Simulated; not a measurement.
According to r²SCAN (plane waves, PAW), ZrS₃ in the monoclinic phase (P2_1/m; Zr on 2e, S on 2e, S on 2e, S on 2e) relaxes to a = 5.185 Å, b = 3.650 Å, c = 9.247 Å, β = 97.4°. Its formation energy from the elements is -1.42 eV/atom, with no fitted shifts.

The Kohn–Sham gap is 1.49 eV (indirect).

Measured, for comparison: gap (eV) 1.91 [measured, cited; temperature not stated; phase assumed; as given in Joshua O Island, Aday J Molina-Mendoza, Mariam Barawi et al., 2D Materials (2017), arXiv:1702.01865] against 1.49 (no spin–orbit coupling). The calculation is for a static lattice.

The workflow started from a Materials Project entry (that database holds measured and hypothetical structures alike); the Crystallography Open Database copy checked does not list it. Whether it is the stable phase at ambient conditions was not checked. Symmetry was held in the r²SCAN relaxation; its stability against distortions is not shown here. No spin polarisation was allowed. A crystal of weakly bound layers computed without a dispersion correction: the cell and the soft elastic constants depend strongly on that. The references are the lowest solids computed at this level, not always the standard phases. Scalar-relativistic: spin–orbit coupling is off unless named, which matters more the heavier the elements.

Potentials: the earlier of the program's two PAW sets. The files were generated under PBE; for other functionals the program regenerates the frozen cores, and for LDA and PBEsol the local potential too.
